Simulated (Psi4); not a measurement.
**SF4 (sulfur tetrafluoride) at BLYP/6-311+G(d,p)**

Aim: the energy change on altering one bond length of SF4 (sulfur tetrafluoride) at BLYP/6-311+G**, from 2 runs. 

The results are computed with Psi4 1.11.

4 further runs of the same task are left out: 3 that didn't finish, 1 set aside as unsound or not needed.

**The experiment to reproduce.**

From NIST CCCBDB, for the gas: dipole moment 0.63 D.

The runs below are set against these values where they give the same quantity.

## 1. The structure to begin with

The species is SF4 (5 atoms), meant as a singlet with charge 0. SMILES: `FS(F)(F)F`. The coordinates come from a PBE0-D4/def2-TZVP relaxation.

Bond lengths: F1–S2 1.553 Å, S2–F3 1.649 Å, S2–F4 1.649 Å, S2–F5 1.553 Å. Angles: F1–S2–F3 87.6°, F1–S2–F4 87.6°, F1–S2–F5 101.3°, F3–S2–F4 172.5°, F3–S2–F5 87.6°, F4–S2–F5 87.6°.

## 2. The energy at BLYP/6-311+G(d,p)

f4s.xyz reads:

```xyz
5
F4S
F     -0.561200    -0.228000     1.172800
S      0.064000    -0.357400    -0.243000
F      1.536700    -0.462000     0.491400
F     -1.440100    -0.077300    -0.858200
F      0.400600     1.124600    -0.563100
```

f4s_ase.py reads:

```python
import numpy as np
from ase.calculators.psi4 import Psi4
from ase.io import read

mol = read('f4s.xyz')
calc = Psi4(atoms=mol, method='blyp', basis='6-311+G**', memory='1600MB', num_threads=1, charge=0, multiplicity=1, label='psi4-calc')
calc.psi4.set_options({'puream': True, 'e_convergence': 1e-09, 'd_convergence': 1e-08, 'scf_type': 'pk', 'dft_radial_points': 99, 'dft_spherical_points': 590})
mol.calc = calc

print(f'energy: {mol.get_potential_energy():.6f} eV')
```

Started as:

```sh
$ python f4s_ase.py
```

psi4-calc.dat:

```text
[...]
  Running in c1 symmetry.
[...]
  Nuclear repulsion =  298.719038940446751
[...]
  Multiplicity = 1
[...]
  Nalpha       = 26
  Nbeta        = 26
[...]
    Number of basis functions: 118
[...]
   @RKS iter   1:  -797.37713575743135    3.40793e-01   7.54439e-03 ADIIS/DIIS
[...]
   @RKS iter  13:  -797.59343017739570   -1.13687e-13   3.97641e-10 DIIS
[...]
    Orbital Energies [Eh]
    ---------------------
    Doubly Occupied:
       1A    -88.388983     2A    -24.370649     3A    -24.370643
       4A    -24.301054     5A    -24.301030     6A     -7.941373
       7A     -5.971279     8A     -5.969973     9A     -5.962115
      10A     -1.265395    11A     -1.194536    12A     -1.124651
      13A     -1.107050    14A     -0.736180    15A     -0.587883
      16A     -0.563551    17A     -0.550689    18A     -0.476542
      19A     -0.465213    20A     -0.444433    21A     -0.441286
      22A     -0.395921    23A     -0.385383    24A     -0.371447
      25A     -0.364222    26A     -0.313433
[...]
  @RKS Final Energy:  -797.59343017739570
   => Energetics <=
    Nuclear Repulsion Energy =            298.7190389404467510
    One-Electron Energy =               -1699.5133505054350280
    Two-Electron Energy =                 670.8296536113748516
    DFT Exchange-Correlation Energy =     -67.6287722237823061
    Empirical Dispersion Energy =           0.0000000000000000
    VV10 Nonlocal Energy =                  0.0000000000000000
    Total Energy =                       -797.5934301773957031
[...]
 Multipole Moments:
 ------------------------------------------------------------------------------------
     Multipole            Electronic (a.u.)      Nuclear  (a.u.)        Total (a.u.)
 ------------------------------------------------------------------------------------
 L = 1.  Multiply by 2.5417464519 to convert [e a0] to [Debye]
 Dipole X            :         -0.0413250            0.0908802            0.0495553
 Dipole Y            :          0.2313309           -0.5074810           -0.2761501
 Dipole Z            :          0.1573745           -0.3450325           -0.1876580
 Magnitude           :                                                    0.3375354
[...]
```

The script printed:

```text
energy: -21703.622719 eV
```

Run time: 64 s. Hardware: 1 thread of AMD EPYC, shared host; peak memory 0.7 GiB.

## 3. The distorted shape: energy and forces at BLYP/6-311+G(d,p)

f4s.xyz reads:

```xyz
5
F4S
F     -0.611700    -0.450345     1.220825
S      0.013500    -0.579745    -0.194975
F      1.486200    -0.684345     0.539425
F     -1.490600    -0.299645    -0.810175
F      0.400600     1.124600    -0.563100
```

run.py reads:

```python
import psi4

psi4.set_memory(1600000000)
psi4.set_num_threads(1)
psi4.core.set_output_file('f4s.out', False)

with open('f4s.xyz') as f:
    atoms = ''.join(f.readlines()[2:])
mol = psi4.geometry('0 1\n' + atoms + 'symmetry c1')

psi4.set_options({
    'reference': 'rks',
    'puream': True,
    'e_convergence': 1e-09,
    'd_convergence': 1e-08,
    'scf_type': 'pk',
    'dft_radial_points': 99,
    'dft_spherical_points': 590,
})

E, wfn = psi4.gradient('blyp/6-311+G**', return_wfn=True)
psi4.oeprop(wfn, 'LOWDIN_CHARGES', 'WIBERG_LOWDIN_INDICES', 'DIPOLE')
print('gradient / Eh bohr^-1')
print(E.np.round(6))
print(f'energy = {wfn.energy():.10f} Eh')
```

Started as:

```sh
$ python run.py
```

f4s.out:

```text
[...]
  Running in c1 symmetry.
[...]
  Nuclear repulsion =  288.410427232723691
[...]
  Multiplicity = 1
[...]
  Nalpha       = 26
  Nbeta        = 26
[...]
    Number of basis functions: 118
[...]
   @RKS iter   1:  -797.35347041868192    1.36710e-01   7.71434e-03 ADIIS/DIIS
[...]
   @RKS iter  13:  -797.59397528956117   -5.91172e-12   3.68536e-09 DIIS
[...]
    Orbital Energies [Eh]
    ---------------------
    Doubly Occupied:
       1A    -88.395923     2A    -24.385405     3A    -24.323749
       4A    -24.317440     5A    -24.317417     6A     -7.946704
       7A     -5.976048     8A     -5.975982     9A     -5.968629
      10A     -1.251247    11A     -1.139984    12A     -1.135741
      13A     -1.094243    14A     -0.743388    15A     -0.570856
      16A     -0.563852    17A     -0.538702    18A     -0.471475
      19A     -0.451611    20A     -0.427266    21A     -0.416245
      22A     -0.395889    23A     -0.383457    24A     -0.380488
      25A     -0.361056    26A     -0.327203
[...]
  @RKS Final Energy:  -797.59397528956117
   => Energetics <=
    Nuclear Repulsion Energy =            288.4104272327236913
    One-Electron Energy =               -1679.1745291086135694
    Two-Electron Energy =                 660.6957202081462128
    DFT Exchange-Correlation Energy =     -67.5255936218173645
    Empirical Dispersion Energy =           0.0000000000000000
    VV10 Nonlocal Energy =                  0.0000000000000000
    Total Energy =                       -797.5939752895611718
[...]
  -Total Gradient:
     Atom            X                  Y                   Z
    ------   -----------------  -----------------  -----------------
       1        0.020380837180    -0.003647975992    -0.046004722060
       2       -0.024975190230    -0.020753161848     0.049221171149
       3       -0.034425794993     0.000741879682    -0.013282162910
       4        0.031906597295    -0.007824522748     0.016795705403
       5        0.007112480764     0.031432870857    -0.006742028928
[...]
 Multipole Moments:
 ------------------------------------------------------------------------------------
     Multipole            Electronic (a.u.)      Nuclear  (a.u.)        Total (a.u.)
 ------------------------------------------------------------------------------------
 L = 1.  Multiply by 2.5417464519 to convert [e a0] to [Debye]
 Dipole X            :         -0.1377758            0.0765382           -0.0612376
 Dipole Y            :         -0.1104712           -0.5706271           -0.6810983
 Dipole Z            :          0.2726799           -0.3313934           -0.0587135
 Magnitude           :                                                    0.6863616
[...]
```

Standard output:

```text
gradient / Eh bohr^-1
[[ 0.020381 -0.003648 -0.046005]
 [-0.024975 -0.020753  0.049221]
 [-0.034426  0.000742 -0.013282]
 [ 0.031907 -0.007825  0.016796]
 [ 0.007112  0.031433 -0.006742]]
energy = -797.5939752896 Eh
```

Run time: 98 s. Hardware: 1 thread of AMD EPYC, shared host; peak memory 0.68 GiB.

## 4. Results

Level: BLYP/6-311+G**.

| quantity | value |
| --- | --- |
| first shape: total energy | -797.59343 Eh |
| first shape: dipole moment | 0.86 D |
| first shape: HOMO energy | -8.53 eV |
| first shape: LUMO energy | -3.30 eV |
| first shape: HOMO–LUMO gap | 5.22 eV |
| distorted shape: total energy | -797.59398 Eh |
| distorted shape: dipole moment | 1.74 D |
| distorted shape: HOMO energy | -8.90 eV |
| distorted shape: LUMO energy | -4.66 eV |
| distorted shape: HOMO–LUMO gap | 4.25 eV |
| distorted shape: largest force on an atom | 3.032 eV/Å |
| energy change with the S2–F5 bond stretched from 1.553 to 1.786 Å | -0.015 eV |

With the S2–F5 bond stretched from 1.553 to 1.786 Å the energy falls by 0.01 eV (1.4 kJ/mol). The first shape isn't relaxed at this level, so the change isn't measured from a minimum. The measured dipole moment is 0.63 D (NIST CCCBDB); the computed value is 0.23 D (36 %) too high.
